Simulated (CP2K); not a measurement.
# USVWN5/aug-cc-pVTZ run of NH (imidogen)

What is the vertical ionisation energy of NH (imidogen) at USVWN5/aug-cc-pVTZ? 

The calculation is run with CP2K 2026.2.

**What is known from experiment.**

Q: What is the bond length?
A: The isotope-independent Born–Oppenheimer equilibrium distance is 103.606721 ± 0.000013 pm, derived from a Dunham analysis of rotational and ro-vibrational data for NH, ¹⁵NH, ND and ¹⁵ND [1].

Q: What are the rotational constants of ¹⁵ND?
A: Millimetre and submillimetre-wave spectroscopy of a discharge in ¹⁵N₂, D₂ and argon, in a cell cooled by liquid nitrogen, gives B₀ = 261083.4809 ± 0.0096 MHz and B₁ = 253597.797 ± 0.024 MHz, with 1σ statistical errors [1]. Zero-point motion places B₀ about 1.4 % below the equilibrium constant, as half the step from B₀ to B₁ shows.

Q: How large is the spin-spin splitting?
A: For ¹⁵ND in v = 0, the same spectra give the electron spin-spin parameter λ₀ = 27544.852 ± 0.022 MHz [1]; the zero-field splitting D is 2λ.

Q: What are the hyperfine constants?
A: In v = 0 of ¹⁵ND, the Fermi contact constants b_F are −26.519 ± 0.020 MHz for ¹⁵N and −10.062 ± 0.021 MHz for D, and the dipolar constants c are 95.154 ± 0.056 MHz and 14.236 ± 0.078 MHz [1]. The deuterium quadrupole coupling eQq is 0.271 ± 0.093 MHz [1], so its 1σ error is about a third of the value.

Q: Where does NH emit?
A: A peak at 336.0 nm in the optical emission of an Ar/H₂/N₂ hollow cathode discharge is attributed, with reference to earlier work, to the A ³Π–X ³Σ⁻ band [2]. It is the position of an emission band, not a vertical excitation energy.

Sources

[1] "The rotational spectrum of $^{15}$ND. Isotopic-independent Dunham-type analysis of the imidogen radical" (2018, arXiv:1811.02370)
[2] "Generation of Ammonia in a Pulsed Hollow Cathode Discharge Operated in an Ar/H2/N2 Gas Mixture Detected by Fourier Transform Infrared" (2024, doi:10.1021/acssuschemeng.4c08054)

The runs below aren't set against these values.

## (1) The system as given

NH has 2 atoms, charge 0, and is taken as a triplet. As SMILES, `[NH]`. Geometry: the measured bond length.

Bond lengths: N1–H2 1.036 Å.

## (2) A single-point energy at USVWN5/aug-cc-pVTZ

The input, job.inp:

```
&GLOBAL
   PROJECT_NAME job
   RUN_TYPE ENERGY
   PRINT_LEVEL MEDIUM
&END GLOBAL

&FORCE_EVAL
   METHOD QS
   &DFT
      BASIS_SET_FILE_NAME ./aug_cc_pvtz.basis
      POTENTIAL_FILE_NAME POTENTIAL
      MULTIPLICITY 3
      UKS T
      &QS
         METHOD GAPW
         EPS_DEFAULT 1.0E-10
      &END QS
      # plane-wave cutoff in Ry
      &MGRID
         CUTOFF 280
         REL_CUTOFF 50
         NGRIDS 4
      &END MGRID
      &POISSON
         PERIODIC NONE
         POISSON_SOLVER WAVELET
      &END POISSON
      # self-consistent field
      &SCF
         SCF_GUESS ATOMIC
         EPS_SCF 1.0E-06
         MAX_SCF 40
         &OT
            MINIMIZER CG
            PRECONDITIONER FULL_ALL
         &END OT
         &OUTER_SCF
            EPS_SCF 1.0E-06
            MAX_SCF 5
         &END OUTER_SCF
      &END SCF
      &XC
         &XC_FUNCTIONAL
            &LDA_X
            &END LDA_X
            &LDA_C_VWN
            &END LDA_C_VWN
         &END XC_FUNCTIONAL
      &END XC
      &PRINT
         &MOMENTS
            PERIODIC F
            REFERENCE COM
            MAX_MOMENT 1
         &END MOMENTS
         &MO_CUBES
            NLUMO 5
            NHOMO -1
            WRITE_CUBE F
         &END MO_CUBES
         &LOWDIN ON
         &END LOWDIN
         &HIRSHFELD OFF
         &END HIRSHFELD
         &MO_MOLDEN ON
            NDIGITS 8
            NLUMO 5
         &END MO_MOLDEN
      &END PRINT
   &END DFT
   &SUBSYS
      &CELL
         ABC 12.6 12.6 12.6
         PERIODIC NONE
      &END CELL
      &COORD
         N      6.300000     6.300000     5.781895
         H      6.300000     6.300000     6.818105
      &END COORD
      &KIND N
         BASIS_SET aug-cc-pVTZ
         POTENTIAL ALL
         LEBEDEV_GRID 194
         RADIAL_GRID 100
      &END KIND
      &KIND H
         BASIS_SET aug-cc-pVTZ
         POTENTIAL ALL
         LEBEDEV_GRID 194
         RADIAL_GRID 100
      &END KIND
   &END SUBSYS
&END FORCE_EVAL
```

Launch:

```
$ OMP_NUM_THREADS=1 cp2k.psmp job.inp > job.out
```

Output:

```text
CP2K| version string:                                       CP2K version 2026.2
[...]
 GLOBAL| Method name                                                        CP2K
[...]
 GLOBAL| Run type                                                         ENERGY
[...]
 DFT| Spin unrestricted (spin-polarized) Kohn-Sham calculation               UKS
 DFT| Multiplicity                                                             3
[...]
 DFT| Charge                                                                   0
[...]
 FUNCTIONAL| LDA_X:
[...]
 FUNCTIONAL| LDA_C_VWN:
[...]
 QS| Method:                                                                GAPW
[...]
 QS| Density cutoff [a.u.]:                                                140.0
[...]
 QS| Relative density cutoff [a.u.]:                                        25.0
[...]
                             - Atoms:                                          2
[...]
                             - Spherical basis functions:                     69
[...]
 Number of electrons:                                                          5
[...]
     1 OT CG       0.15E+00    2.1     0.31369091       -48.5975579370 -4.86E+01
[...]
    35 OT CG       0.26E+00    1.8     0.00000085       -54.7627152676 -9.76E-11
  *** SCF run converged in    35 steps ***
[...]
  Overlap energy of the core charge distribution:               0.00000009147421
  Self energy of the core charge distribution:                -49.21005070205399
  Core Hamiltonian energy:                                     -7.10270657177334
  Hartree energy:                                              16.99512778112188
  Exchange-correlation energy:                                 -2.68107898009596
[...]
 WARNING : did not converge in ot_eigensolver
 number of iterations          299  exceeded maximum
 current gradient / target gradient   5.2589145358350659E-004  /    1.0000000000000001E-005
[...]
 WARNING : did not converge in ot_eigensolver
 number of iterations          299  exceeded maximum
 current gradient / target gradient   4.2243934466678007E-004  /    1.0000000000000001E-005
[...]
                     Mulliken Population Analysis
 #  Atom  Element  Kind  Atomic population (alpha,beta) Net charge  Spin moment
       1     N        1         4.600798     2.598530    -0.199327     2.002268
       2     H        2         0.399202     0.401470     0.199327    -0.002268
 # Total charge and spin        5.000000     3.000000    -0.000000     2.000000
[...]
  Dipole moment [Debye]
    X= -0.1217382E-04 Y=  0.3031648E-04 Z=  0.1533190E+01  Total=      1.5331900
[...]
 WARNING : did not converge in ot_eigensolver
 number of iterations          299  exceeded maximum
 current gradient / target gradient   5.2589145353002333E-004  /    1.0000000000000001E-005
[...]
 WARNING : did not converge in ot_eigensolver
 number of iterations          299  exceeded maximum
 current gradient / target gradient   4.2243934470175286E-004  /    1.0000000000000001E-005
[...]
 HOMO - LUMO gap [eV] :    3.654281
 ENERGY| Total FORCE_EVAL ( QS ) energy [hartree]            -54.762715267621999
[...]
```

It took 2 min on 1 thread of Arm Neoverse V1, shared host; peak memory 0.82 GiB.

## (3) The doublet cation

The input, molecule.xyz:

```xyz
2

N      0.000000     0.000000     0.000000
H      0.000000     0.000000     1.036210
```

The input, molecule.inp:

```
&GLOBAL
    PROJECT molecule
    RUN_TYPE ENERGY
    PRINT_LEVEL MEDIUM
&END GLOBAL

&FORCE_EVAL
    METHOD QUICKSTEP
    &DFT
        BASIS_SET_FILE_NAME ./aug_cc_pvtz.basis
        POTENTIAL_FILE_NAME POTENTIAL
        CHARGE 1
        MULTIPLICITY 2
        UKS T
        &QS
            METHOD GAPW
            EPS_DEFAULT 1.0E-10
        &END QS
        &MGRID
            CUTOFF 280
            REL_CUTOFF 50
            NGRIDS 4
        &END MGRID
        &POISSON
            PERIODIC NONE
            POISSON_SOLVER WAVELET
        &END POISSON
        &SCF
            SCF_GUESS ATOMIC
            EPS_SCF 1.0E-07
            MAX_SCF 80
            ADDED_MOS 5
            &DIAGONALIZATION
                ALGORITHM STANDARD
            &END DIAGONALIZATION
            &MIXING
                METHOD DIRECT_P_MIXING
                ALPHA 0.4
            &END MIXING
        &END SCF
        &XC
            &XC_FUNCTIONAL
                &LDA_X
                &END LDA_X
                &LDA_C_VWN
                &END LDA_C_VWN
            &END XC_FUNCTIONAL
        &END XC
        &PRINT
            &MOMENTS
                PERIODIC F
                REFERENCE COM
                MAX_MOMENT 1
            &END MOMENTS
            &MO ON
                ENERGIES T
                OCCUPATION_NUMBERS T
                NDIGITS 6
                &EACH
                    QS_SCF 0
                &END EACH
                ADD_LAST NUMERIC
            &END MO
            &LOWDIN ON
            &END LOWDIN
            &HIRSHFELD OFF
            &END HIRSHFELD
        &END PRINT
    &END DFT
    &SUBSYS
        &CELL
            ABC 12.6 12.6 12.6
            PERIODIC NONE
        &END CELL
        &TOPOLOGY
            COORD_FILE_NAME molecule.xyz
            COORD_FILE_FORMAT XYZ
            &CENTER_COORDINATES
            &END CENTER_COORDINATES
        &END TOPOLOGY
        &KIND N
            BASIS_SET aug-cc-pVTZ
            POTENTIAL ALL
            LEBEDEV_GRID 194
            RADIAL_GRID 100
        &END KIND
        &KIND H
            BASIS_SET aug-cc-pVTZ
            POTENTIAL ALL
            LEBEDEV_GRID 194
            RADIAL_GRID 100
        &END KIND
    &END SUBSYS
&END FORCE_EVAL
```

Launch:

```
$ OMP_NUM_THREADS=1 cp2k.psmp -i molecule.inp -o molecule.out
```

Output:

```text
CP2K| version string:                                       CP2K version 2026.2
[...]
 GLOBAL| Method name                                                        CP2K
[...]
 GLOBAL| Run type                                                         ENERGY
[...]
 DFT| Spin unrestricted (spin-polarized) Kohn-Sham calculation               UKS
 DFT| Multiplicity                                                             2
[...]
 DFT| Charge                                                                   1
[...]
 FUNCTIONAL| LDA_X:
[...]
 FUNCTIONAL| LDA_C_VWN:
[...]
 QS| Method:                                                                GAPW
[...]
 QS| Density cutoff [a.u.]:                                                140.0
[...]
 QS| Relative density cutoff [a.u.]:                                        25.0
[...]
                             - Atoms:                                          2
[...]
                             - Spherical basis functions:                     69
[...]
 Number of electrons:                                                          4
[...]
     1 P_Mix/Diag. 0.40E+00    2.1     1.11928099       -50.3740860417 -5.04E+01
[...]
    14 DIIS/Diag.  0.25E-08    1.7     0.00000003       -54.2486358431 -1.42E-14
  *** SCF run converged in    14 steps ***
[...]
  Overlap energy of the core charge distribution:               0.00000009147421
  Self energy of the core charge distribution:                -49.21005070205399
  Core Hamiltonian energy:                                     -7.66609650883615
  Hartree energy:                                              17.88521895732631
  Exchange-correlation energy:                                 -2.34219484204199
[...]
  Ideal and single determinant S**2 :                    0.750000       0.751616
[...]
                     Mulliken Population Analysis
 #  Atom  Element  Kind  Atomic population (alpha,beta) Net charge  Spin moment
       1     N        1         3.689690     2.682261     0.628049     1.007428
       2     H        2         0.310310     0.317739     0.371951    -0.007428
 # Total charge and spin        4.000000     3.000000     1.000000     1.000000
[...]
  Dipole moment [Debye]
    X=  0.2366574E-08 Y=  0.2366566E-08 Z=  0.1970019E+01  Total=      1.9700194
 ENERGY| Total FORCE_EVAL ( QS ) energy [hartree]            -54.248635843122706
[...]
```

Run time: 26 s. Hardware: 1 thread of Arm Neoverse V1, shared host; peak memory 0.82 GiB.

## (4) What came out

At USVWN5/aug-cc-pVTZ:

| quantity | value |
| --- | --- |
| triplet NH: total energy | -54.76272 Eh |
| triplet NH: dipole moment | 1.53 D |
| triplet NH: HOMO energy (highest over α and β) | -7.97 eV |
| triplet NH: LUMO energy (lowest over α and β) | -4.86 eV |
| triplet NH: ⟨S²⟩ | 2.005 |
| doublet cation: total energy | -54.24864 Eh |
| doublet cation: HOMO energy (highest over α and β) | -20.35 eV |
| doublet cation: LUMO energy (lowest over α and β) | -20.23 eV |
| doublet cation: ⟨S²⟩ | 0.752 |
| vertical ionisation energy (to the doublet cation) | 13.989 eV |

What this shows: Removing an electron at fixed nuclei costs 13.99 eV (323 kcal/mol).
